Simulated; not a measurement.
# Chalcopyrite CuInS2, band gap

Reference value: 1.55 eV (measured, temperature not stated, no zero-point or thermal correction, direct or pseudo-direct at Γ; as tabulated in Ghosh et al. (2024), arXiv:2401.16805).

**Question.** Which of these levels comes closest to the reference?
A. PBE-D3(BJ)
B. BLYP
C. PBE0
D. PBE-D4

**Answer.** C, PBE0

```json
[
 {"level (code)": "BLYP", "value (eV)": "0.00", "cell (Å³/atom)": "23.29", "difference (eV)": "-1.55"},
 {"level (code)": "PBE-D3(BJ)", "value (eV)": "0.04", "cell (Å³/atom)": "21.02", "difference (eV)": "-1.51"},
 {"level (code)": "PBE-D4", "value (eV)": "0.04", "cell (Å³/atom)": "21.00", "difference (eV)": "-1.51"},
 {"level (code)": "PBE0", "value (eV)": "1.99", "cell (Å³/atom)": "21.22", "difference (eV)": "+0.44"}
]
```

Closest of the ranked levels: PBE0 (+0.44 eV). Among them BLYP (-1.55 eV) misses by most. No gap at all, against the measurement: BLYP.

Density-functional gaps are differences of (generalised) Kohn–Sham levels of a static lattice; semilocal ones lie below quasiparticle gaps as a rule. Measured gaps hold zero-point and thermal shifts unless a correction is named. Spin–orbit coupling is included only where a level's name says +SOC; with heavier elements it mostly lowers gaps and can invert bands. A gap of zero means that the bands touch or overlap; how far they overlap is not shown.  Values are at the level's own relaxed cell; PBE0 at the measured cell. Cutoffs and k meshes differ between the levels. The program's density-functional and Hartree–Fock values are scalar-relativistic unless marked +SOC, with PAW data made under PBE.

Differences are worked out from the printed values.
